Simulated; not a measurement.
In DFT-PBE+D3(BJ) with PAW potentials, Al in the fcc (Cu type) structure (Fm-3m) relaxes to a = 3.982 Å. Al has 12 nearest neighbours from 2.82 Å (cuboctahedral).

Electronic character: metallic (no gap).

Measured, for comparison: a (Å) 4.018 [static lattice; 0 K; as given in Daniel Mejia-Rodriguez, S. B. Trickey, Physical review. B. (2018), arXiv:1807.09216] against 3.982. The calculation is for a static lattice.

The cell was relaxed with PBE+D3(BJ) under the symmetry of its start. The pairwise dispersion correction was not fitted to metals.

Potentials: the earlier of the program's two PAW sets.
